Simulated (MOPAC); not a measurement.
Input for MOPAC: PM3 on H2O (SMILES O).

```
PM3 1SCF PRECISE CHARGE=0 THREADS=1
H2O

O      0.10057976 1     0.11061062 1     2.99652586 1
H      0.84536057 1    -0.50681310 1     2.97044477 1
H     -0.64738117 1    -0.36728097 1     3.38221491 1
```

It printed:

```
*******************************************************************************
 **                                                                           **
 **                              MOPAC v23.2.5                                **
 **                                                                           **
 *******************************************************************************
 ** MOPAC's Digital Object Identifier: https://doi.org/10.5281/zenodo.6511958 **
 **                                                                           **
 ** Please cite the open-source release paper for use of this MOPAC version:  **
 ** J. E. Moussa and J. J. P. Stewart (2026)                                  **
 ** MOPAC: An open-source semiempirical molecular orbital program             **
 ** J. Open Source Softw., 11(119), 8025, https://doi.org/10.21105/joss.08025 **
 *******************************************************************************

                              PM3 CALCULATION RESULTS

 *******************************************************************************
 *  PM3        - The PM3 Hamiltonian to be used
 *
 *
 *
 *                 CHARGE ON SYSTEM = 0
 *
 *
 *
 *  PRECISE    - TIGHTER CRITERIA TO BE USED
 *  1SCF       - DO 1 SCF AND THEN STOP
 *  THREADS=1  - MULTI-THREADING NOT USED
 *  T=         - A TIME OF 172800.0 SECONDS REQUESTED
 *  DUMP=N     - RESTART FILE WRITTEN EVERY 7200.0 SECONDS REQUESTED
 *******************************************************************************
PM3 1SCF PRECISE CHARGE=0 THREADS=1
 H2O

   ATOM   CHEMICAL          X               Y               Z
  NUMBER   SYMBOL      (ANGSTROMS)     (ANGSTROMS)     (ANGSTROMS)

     1       O          0.10057976  *   0.11061062  *   2.99652586  *
     2       H          0.84536057  *  -0.50681310  *   2.97044477  *
     3       H         -0.64738117  *  -0.36728097  *   3.38221491  *



          CARTESIAN COORDINATES

    NO.       ATOM           X           Y           Z

     1         O          0.1006      0.1106      2.9965
     2         H          0.8454     -0.5068      2.9704
     3         H         -0.6474     -0.3673      3.3822

  H: (PM3): J. J. P. STEWART, J. COMP. CHEM. 10, 209 (1989).
  O: (PM3): J. J. P. STEWART, J. COMP. CHEM. 10, 209 (1989).

           Empirical Formula: H2 O  =     3 atoms



      MOLECULAR POINT GROUP   :   C2v


      RHF CALCULATION, NO. OF DOUBLY OCCUPIED LEVELS = 4


 -------------------------------------------------------------------------------
 PM3 1SCF PRECISE CHARGE=0 THREADS=1
 H2O



     1SCF WAS SPECIFIED, SO BFGS WAS NOT USED
     SCF FIELD WAS ACHIEVED


                              PM3 CALCULATION
                                                       MOPAC v23.2.5 Linux




          FINAL HEAT OF FORMATION =        -53.08803 KCAL/MOL =    -222.12031 KJ/MOL


          COSMO AREA              =         42.46 SQUARE ANGSTROMS
          COSMO VOLUME            =         25.04 CUBIC ANGSTROMS

          IONIZATION POTENTIAL    =         12.308411 EV
          HOMO LUMO ENERGIES (EV) =        -12.308  3.930
          NO. OF FILLED LEVELS    =          4
          MOLECULAR WEIGHT        =         18.0152         POINT GROUP:  C2v

          MOLECULAR DIMENSIONS (Angstroms)

            Atom       Atom       Distance
            H     3    H     2     1.55477
            O     1    H     2     0.57642
            H     2    O     1     0.00000


          SCF CALCULATIONS        =          1





   ATOM   CHEMICAL          X               Y               Z
  NUMBER   SYMBOL      (ANGSTROMS)     (ANGSTROMS)     (ANGSTROMS)

     1       O          0.10057976  *   0.11061062  *   2.99652586  *
     2       H          0.84536057  *  -0.50681310  *   2.97044477  *
     3       H         -0.64738117  *  -0.36728097  *   3.38221491  *

                             CARTESIAN COORDINATES

   1    O        0.100579760     0.110610620     2.996525860
   2    H        0.845360570    -0.506813100     2.970444770
   3    H       -0.647381170    -0.367280970     3.382214910


           Empirical Formula: H2 O  =     3 atoms



      MOLECULAR POINT GROUP   :   C2v


                  EIGENVALUES
 -36.51402 -17.43432 -14.54934 -12.30841   3.92999   5.18929


              NET ATOMIC CHARGES AND DIPOLE CONTRIBUTIONS

  ATOM NO.   TYPE          CHARGE      No. of ELECS.   s-Pop       p-Pop
    1          O          -0.356662        6.3567     1.77332     4.58335
    2          H           0.178331        0.8217     0.82167
    3          H           0.178331        0.8217     0.82167
 DIPOLE           X         Y         Z       TOTAL
 POINT-CHG.    -0.003    -0.938     0.308     0.987
 HYBRID        -0.002    -0.727     0.239     0.765
 SUM           -0.005    -1.665     0.547     1.753


          ATOMIC ORBITAL ELECTRON POPULATIONS

     Atom    s        px        py        pz
    1  O   1.77332   1.24617   1.45281   1.88437
    2  H   0.82167
    3  H   0.82167

 **********************
 *                    *
 * JOB ENDED NORMALLY *
 *                    *
 **********************




 == MOPAC DONE ==
```

The run finished.

Cost: roughly 0.010 core-seconds.
